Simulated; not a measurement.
Question: CuAu (L1₀ or tetragonal B2, space group No. 123) is relaxed with PBE in a plane-wave PAW code. What lattice parameters of the conventional cell result?

Answer: a = 2.877 Å, c = 3.623 Å.

Measured, for comparison: a (Å) 2.800 [temperature not stated; as given in Niraj K. Nepal, Santosh Adhikari, Jefferson E. Bates et al., Physical review. B. (2019), arXiv:1905.09348] against 2.877; c (Å) 3.670 [temperature not stated; as given in arXiv:1607.02532] against 3.623. The calculation is for a static lattice.

Space group P4/mmm (L1₀ or tetragonal B2). Symmetry was held in the PBE relaxation. The run is not spin-polarised. Axis ratios of metals converge slowly with the k-mesh, so a and c are less sure than the volume. Spin–orbit coupling is left out wherever it is not named.

Potentials: the earlier of the program's two PAW sets.
